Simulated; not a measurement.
One crystal and one scan (energy against volume) at two levels, PBEsol (plane waves to 420 eV, PAW, scalar-relativistic) and PBE (plane waves to 420 eV, PAW, scalar-relativistic), each from its own relaxed cell and on its own mesh. The cell shown is that of PBEsol.

MgTe (zinc blende)

```xyz
2
Lattice="0.0000 3.2193 3.2193 3.2193 0.0000 3.2193 3.2193 3.2193 0.0000" Properties=species:S:1:pos:R:3 pbc="T T T"
Mg     0.0000     0.0000     0.0000
Te     1.6096     1.6096     1.6096
```

This relaxed cell (volume V₀) is scaled evenly in all directions, its shape held. Symmetry pins the atoms to their sites.

E stands for the smeared free energy. MgTe was relaxed with its symmetry unable to fall. Spin-orbit coupling is left out, though Te is heavy. This structure of MgTe comes from the Materials Project. Zinc-blende MgTe is known from epitaxial layers; the measured ambient cells at hand have space group No. 186 (wurtzite). Percentages come from the unrounded values.

Results of PBEsol:

| Item | Result |
|---|---|
| Lattice constant a (Å) | 6.439 |
| Bulk modulus B₀ (third-order Birch-Murnaghan fit) (GPa) | 36.2 |

Problem. What does PBE give for the same quantities?

Solution. 
| quantity | PBE | PBEsol − PBE |
|---|---|---|
| Lattice constant a (Å) | 6.509 | -0.070 (-1.1 %) |
| Bulk modulus B₀ (third-order Birch-Murnaghan fit) (GPa) | 33.9 | +2.3 (+6.6 %) |

PBEsol gives the higher value for: bulk modulus B₀. PBEsol gives the lower value for: lattice constant a. For the lattice constant a the reference is 6.42 Å (measured, room temperature or unstated; from epitaxial CdTe/MgTe superlattices; as given in M J Lucero, T M Henderson, G E Scuseria, Journal of Physics Condensed Matter (2012), arXiv:1111.4515): it holds thermal shifts, so no verdict is drawn.  Neither level is exact: the differences show how much the result hangs on the functional.

(Under strain, the slope of the energy per volume gives the stress and its curvature an elastic modulus.)
